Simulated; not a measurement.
**BNHS (doublet): correlated methods under varied settings at angle N2–B1–H4 = 180.0°**

Aim: run BNHS (doublet) at one geometry under a spread of methods and options, and see what each costs and gives.

Computed with an electronic-structure code, Gaussian basis. Level: the settings change from run to run.

12 further runs of the same task are left out: 1 for a mislabelled method, 9 that didn't finish, 2 set aside as unsound or not needed.

## (1) What is computed

The geometry derives from a PBE0/def2-TZVP stationary point (not a proven minimum). One angle is set to the value named; bond lengths are kept.

4 atoms, charge 0, spin multiplicity 2.

Atoms are counted from 1 here; the program's logs count them from 0.

Bond lengths: B1–N2 1.256 Å, B1–H4 1.170 Å, N2–S3 1.585 Å. Angles: N2–B1–H4 180.0°, B1–N2–S3 180.0°.

## (2) MRCISD+Q(1,4)/STO-3G

File in.yaml:

```yaml
crystal:
  periodic: [false, false, false]
  atoms:
    - {symbol: B, position_ang: [0.000000, 0.000000, 0.731700]}
    - {symbol: N, position_ang: [0.000000, 0.000000, -0.524000]}
    - {symbol: S, position_ang: [0.000000, 0.000000, -2.109200]}
    - {symbol: H, position_ang: [0.000000, 0.000000, 1.901500]}
basis:
  gaussian: {orbitals: STO-3G}
magnetization: {spin_polarized: false, initial_magnetization: 1}
correlation: {method: fic_mrcisd_q, electrons: outside_noble_gas, active_space: {window: {electrons: 1, orbitals: 4}}}
scf: {lower_state_search: full}
```

The run is started by

```
$ dft run in.yaml --threads 1 --pin off --events-out ev --progress --plain --max-ram 2393MiB
```

Log, shortened:

```text
Functional definition: HF
  name "HF"
  cite "Fock, Z. Phys. 61, 126 (1930) doi:10.1007/BF01340294"
  parent pbe
[...]
238 factors; integrals over basis functions are off by at most 7.9e-5 eV
[...]
mean field -12839.30220187 eV, -471.8356531271 hartree, gradient 1.1e-6 eV, S^2 0.750000; 8 other end points of the search recorded, 0 dependent functions left out
reference -12839.30220187 eV, -471.8356531271 hartree; 15, 14 occupied and 5, 6 virtual orbitals, 238 factors
state -12839.30220187 eV, -471.8356531271 hartree
contracted CI cycle   1: correlation 0.00000000 eV, 0.0000000000 hartree, residual 1.44e1 eV
contracted CI cycle   2: correlation -3.58557950 eV, -0.1317676160 hartree, residual 3.31e0 eV
contracted CI cycle   3: correlation -3.86993128 eV, -0.1422173512 hartree, residual 1.18e0 eV
contracted CI cycle   4: correlation -3.90875834 eV, -0.1436442194 hartree, residual 4.55e-1 eV
contracted CI cycle   5: correlation -3.91456515 eV, -0.1438576157 hartree, residual 1.45e-1 eV
contracted CI cycle   6: correlation -3.91509804 eV, -0.1438771991 hartree, residual 4.66e-2 eV
contracted CI cycle   7: correlation -3.91515391 eV, -0.1438792523 hartree, residual 1.90e-2 eV
contracted CI cycle   8: correlation -3.91516409 eV, -0.1438796265 hartree, residual 8.41e-3 eV
contracted CI cycle   9: correlation -3.91516595 eV, -0.1438796948 hartree, residual 3.01e-3 eV
contracted CI cycle  10: correlation -3.91516618 eV, -0.1438797035 hartree, residual 1.06e-3 eV
state -12839.30220187 eV, -471.8356531271 hartree; corrected -12843.58740338 eV, -471.9931313778 hartree
WARN: 3 active orbitals are nearly empty or full. The corrections depend on them more than the energy does, and are more stable in an active space without them
Total energy: -12843.58740338 eV, -471.9931313778 hartree
```

Wall time 0.99 s (1 thread of Arm Neoverse N1, shared host).

From the report: 2 determinants; active occupations 1.00, 0.00, 0.00, 0.00. The report marks this result as in doubt.

## (3) CCSD(T)/cc-pVDZ

File in.yaml:

```yaml
crystal:
  periodic: [false, false, false]
  atoms:
    - {symbol: B, position_ang: [0.000000, 0.000000, 0.731700]}
    - {symbol: N, position_ang: [0.000000, 0.000000, -0.524000]}
    - {symbol: S, position_ang: [0.000000, 0.000000, -2.109200]}
    - {symbol: H, position_ang: [0.000000, 0.000000, 1.901500]}
basis:
  gaussian: {orbitals: cc-pVDZ}
magnetization: {spin_polarized: true, initial_magnetization: 1}
hamiltonian: {xc: {name: r2SCAN}}
correlation: {method: ccsd_t, electrons: all}
```

The command is unchanged.

Log, shortened:

```text
Functional definition: r2SCAN
  name "r2SCAN"
  cite "Furness, Kaplan, Ning, Perdew & Sun, J. Phys. Chem. Lett. 11, 8208 (2020) doi:10.1021/acs.jpclett.0c02405"
  cite "Furness, Kaplan, Ning, Perdew & Sun, J. Phys. Chem. Lett. 11, 9248 (2020) doi:10.1021/acs.jpclett.0c03077"
  parent r2scan
[...]
505 factors; integrals over basis functions are off by at most 1.3e-3 eV
[...]
mean field -13014.59665356 eV, -478.2776054077 hartree, gradient 7.1e-6 eV, S^2 0.755979; 2 other end points of the search recorded, 0 dependent functions left out
reference -12985.13446805 eV, -477.1948900604 hartree; 15, 14 occupied and 36, 37 virtual orbitals, 505 factors
second order -10.42812353 eV of doubles, -0.39904810 eV of singles
cycle   1  -10.47307038 eV  change    3.5e-1 eV  update   1.1e-1
[...]
cycle  10  -10.94762971 eV  change    1.4e-7 eV  update   2.1e-5
perturbative correction -0.44213050 eV, -0.0162479961 hartree
Total energy: -12996.52422826 eV, -477.6134560279 hartree
```

It took 15 s on 1 thread of Arm Neoverse N1, shared host.

From the report: ⟨S²⟩ of the determinant 0.756 (pure doublet: 0.75); correlation -11.3898 eV; T1 0.013; largest double amplitude 0.05. The orbitals are Kohn-Sham ones, so correlation energy and T1 don't compare with those on Hartree-Fock orbitals.

## (4) BCCD/cc-pVDZ

File in.yaml:

```yaml
crystal:
  periodic: [false, false, false]
  atoms:
    - {symbol: B, position_ang: [0.000000, 0.000000, 0.731700]}
    - {symbol: N, position_ang: [0.000000, 0.000000, -0.524000]}
    - {symbol: S, position_ang: [0.000000, 0.000000, -2.109200]}
    - {symbol: H, position_ang: [0.000000, 0.000000, 1.901500]}
basis:
  gaussian: {orbitals: cc-pVDZ, point_charges: [{charge: -1.00, position_ang: [3.920, 0.419, 0.707]}]}
magnetization: {spin_polarized: false, initial_magnetization: 1}
hamiltonian: {xc: {name: PBE0}}
correlation: {method: bccd, electrons: outside_noble_gas, diis_vectors: 2}
scf: {lower_state_search: off}
```

Launched as before.

Log, shortened:

```text
Functional definition: PBE0
  name "PBE0"
  cite "Adamo & Barone, J. Chem. Phys. 110, 6158 (1999) doi:10.1063/1.478522"
  cite "Perdew, Burke & Ernzerhof, Phys. Rev. Lett. 77, 3865 (1996) doi:10.1103/PhysRevLett.77.3865"
  parent pbe
[...]
505 factors; integrals over basis functions are off by at most 1.3e-3 eV
[...]
mean field -13010.21438041 eV, -478.1165598401 hartree, gradient 3.1e-6 eV, S^2 0.750000; 0 other end points of the search recorded, 0 dependent functions left out
7 core orbitals not correlated: weight in the atoms' cores, before any rotation towards them, 1.000 or more for the frozen orbitals, at most 0.000 for the correlated occupied ones
reference -12985.30256717 eV, -477.2010675894 hartree; 8, 7 occupied and 36, 37 virtual orbitals, 505 factors
second order -10.04780298 eV of doubles, -0.32983860 eV of singles
cycle   1  -10.15949439 eV  change    2.1e-1 eV  update   1.1e-1
[...]
cycle  14  -10.58728866 eV  change   -4.3e-6 eV  update   1.6e-5
Total energy: -12995.88985583 eV, -477.5901432713 hartree
Checks for a lower state left out: stability, starts, cluster_reference, orbital_swaps, neighbouring_geometries, increment
```

It took 4.8 s on 1 thread of Arm Neoverse N1, shared host.

From the report: correlation -10.5873 eV; largest double amplitude 0.05.

## (5) BCCD(T) on UHF/cc-pVDZ

File in.yaml:

```yaml
crystal:
  periodic: [false, false, false]
  atoms:
    - {symbol: B, position_ang: [0.000000, 0.000000, 0.731700]}
    - {symbol: N, position_ang: [0.000000, 0.000000, -0.524000]}
    - {symbol: S, position_ang: [0.000000, 0.000000, -2.109200]}
    - {symbol: H, position_ang: [0.000000, 0.000000, 1.901500]}
basis:
  gaussian: {orbitals: cc-pVDZ}
magnetization: {spin_polarized: true, initial_magnetization: 1}
correlation: {method: bccd_t, electrons: outside_noble_gas}
```

The command is unchanged.

Log, shortened:

```text
Functional definition: HF
  name "HF"
  cite "Fock, Z. Phys. 61, 126 (1930) doi:10.1007/BF01340294"
  parent pbe
[...]
505 factors; integrals over basis functions are off by at most 1.3e-3 eV
[...]
mean field -12985.71127312 eV, -477.2160872559 hartree, gradient 1.9e-6 eV, S^2 0.768297; 2 other end points of the search recorded, 0 dependent functions left out
7 core orbitals not correlated: weight in the atoms' cores, before any rotation towards them, 1.000 or more for the frozen orbitals, at most 0.000 for the correlated occupied ones
reference -12985.71127312 eV, -477.2160872559 hartree; 8, 7 occupied and 36, 37 virtual orbitals, 505 factors
second order -9.44499504 eV of doubles, -0.00000000 eV of singles
cycle   1  -9.69783226 eV  change   -2.5e-1 eV  update   1.0e-1
[...]
cycle  12  -10.10515962 eV  change   -2.5e-6 eV  update   6.8e-6
perturbative correction -0.41949098 eV, -0.0154160093 hartree
Total energy: -12996.23592372 eV, -477.6028610315 hartree
```

It took 4.2 s on 1 thread of Arm Neoverse N1, shared host.

From the report: ⟨S²⟩ of the determinant 0.768 (pure doublet: 0.75); correlation -10.5247 eV; largest double amplitude 0.05.

## (6) CCSD(T) on UHF/cc-pVDZ

in.yaml: that of step 5 with these lines changed.

```diff
@@ -10,2 +10,5 @@
 magnetization: {spin_polarized: true, initial_magnetization: 1}
-correlation: {method: bccd_t, electrons: outside_noble_gas}
+correlation: {method: ccsd_t, electrons: outside_noble_gas}
+accuracy: high
+scf: {lower_state_search: off}
+output: {forces: true}
```

Same command.

Log, shortened:

```text
Functional definition: HF
  name "HF"
  cite "Fock, Z. Phys. 61, 126 (1930) doi:10.1007/BF01340294"
  parent pbe
[...]
1014 factors; integrals over basis functions are off by at most 3.6e-9 eV
[...]
mean field -12985.71135698 eV, -477.2160903379 hartree, gradient 2.9e-8 eV, S^2 0.768297; 0 other end points of the search recorded, 0 dependent functions left out
7 core orbitals not correlated: weight in the atoms' cores, before any rotation towards them, 1.000 or more for the frozen orbitals, at most 0.000 for the correlated occupied ones
reference -12985.71135698 eV, -477.2160903379 hartree; 8, 7 occupied and 36, 37 virtual orbitals, 1014 factors
second order -9.44501678 eV of doubles, -0.00000000 eV of singles
cycle   1  -9.67941576 eV  change   -2.3e-1 eV  update   1.0e-1
[...]
cycle  24  -10.13611549 eV  change  -8.5e-10 eV  update  7.6e-10
perturbative correction -0.38761801 eV, -0.0142446991 hartree
[...]
Total energy: -12996.23509048 eV, -477.6028304106 hartree
Atom 0 at     0.000000     0.000000     0.731700 Å, force     0.000000     0.000000     1.214134 eV/Å
Atom 1 at     0.000000     0.000000    -0.524000 Å, force    -0.000000     0.000000     0.372041 eV/Å
Atom 2 at     0.000000     0.000000    -2.109200 Å, force    -0.000000    -0.000000    -1.935284 eV/Å
Atom 3 at     0.000000     0.000000     1.901500 Å, force    -0.000000     0.000000     0.349109 eV/Å
Dipole moment:     0.000000     0.000000     0.219495 e Å
Checks for a lower state left out: starts, cluster_reference, orbital_swaps, neighbouring_geometries, increment
```

It took 29 s on 1 thread of Arm Neoverse N1, shared host; peak memory 0.29 GiB.

From the report: ⟨S²⟩ of the determinant 0.768 (pure doublet: 0.75); correlation -10.5237 eV; T1 0.022; largest double amplitude 0.05.

## (7) CCSD(T) on UHF/cc-pVDZ

in.yaml: that of step 6 with these lines changed.

```diff
@@ -11,3 +11,2 @@
 correlation: {method: ccsd_t, electrons: outside_noble_gas}
-accuracy: high
 scf: {lower_state_search: off}
```

Same command.

Log, shortened:

```text
Functional definition: HF
  name "HF"
  cite "Fock, Z. Phys. 61, 126 (1930) doi:10.1007/BF01340294"
  parent pbe
[...]
505 factors; integrals over basis functions are off by at most 1.3e-3 eV
[...]
mean field -12985.71127312 eV, -477.2160872559 hartree, gradient 1.9e-6 eV, S^2 0.768297; 0 other end points of the search recorded, 0 dependent functions left out
7 core orbitals not correlated: weight in the atoms' cores, before any rotation towards them, 1.000 or more for the frozen orbitals, at most 0.000 for the correlated occupied ones
reference -12985.71127312 eV, -477.2160872559 hartree; 8, 7 occupied and 36, 37 virtual orbitals, 505 factors
second order -9.44499504 eV of doubles, -0.00000000 eV of singles
cycle   1  -9.67940953 eV  change   -2.3e-1 eV  update   1.0e-1
[...]
cycle  15  -10.13611006 eV  change    1.0e-6 eV  update   4.5e-7
perturbative correction -0.38761722 eV, -0.0142446700 hartree
[...]
Total energy: -12996.23500040 eV, -477.6028271001 hartree
Atom 0 at     0.000000     0.000000     0.731700 Å, force     0.000000     0.000000     1.214119 eV/Å
Atom 1 at     0.000000     0.000000    -0.524000 Å, force    -0.000000     0.000000     0.372049 eV/Å
Atom 2 at     0.000000     0.000000    -2.109200 Å, force     0.000000    -0.000000    -1.935281 eV/Å
Atom 3 at     0.000000     0.000000     1.901500 Å, force    -0.000000    -0.000000     0.349113 eV/Å
Dipole moment:     0.000000     0.000000     0.219497 e Å
Checks for a lower state left out: starts, cluster_reference, orbital_swaps, neighbouring_geometries, increment
```

Run time: 12 s. Hardware: 1 thread of Arm Neoverse N1, shared host.

From the report: ⟨S²⟩ of the determinant 0.768 (pure doublet: 0.75); correlation -10.5237 eV; T1 0.022; largest double amplitude 0.05.

## (8) The runs in one table

Where basis and cores are those of an earlier UCCSDT(Q)/cc-pVDZ run (-12996.2972 eV), and the state is the same kind, the miss against it is given. † marks a result that the program doubts.

```tsv
level	correlated	functions	energy (eV)	from UCCSDT(Q) (meV)	time
MRCISD+Q(1,4)/STO-3G †	outside noble gas	20	-12843.5874		0.99 s
CCSD(T)/cc-pVDZ (on r2SCAN orbitals)	all	51	-12996.5242		15 s
BCCD/cc-pVDZ (beside a point charge, on PBE0 orbitals)	outside noble gas	51	-12995.8899		4.8 s
BCCD(T) on UHF/cc-pVDZ	outside noble gas	51	-12996.2359	61.3	4.2 s
CCSD(T) on UHF/cc-pVDZ	outside noble gas	51	-12996.2351	62.1	29 s
CCSD(T) on UHF/cc-pVDZ	outside noble gas	51	-12996.2350	62.2	12 s
```

## (9) What came out

```
quantity                           value
    runs                               6
quickest  MRCISD+Q(1,4)/STO-3G †, 0.99 s
 slowest    CCSD(T) on UHF/cc-pVDZ, 29 s
```

**Reading.** Total energies in different bases, with other cores or another treatment of relativity can't be set against each other. CCSD(T) on UHF/cc-pVDZ took 29 times as long as MRCISD+Q(1,4)/STO-3G †; the jobs differ in more than the method. Among the correlated runs with a miss given, it spans +61 to +62 meV.
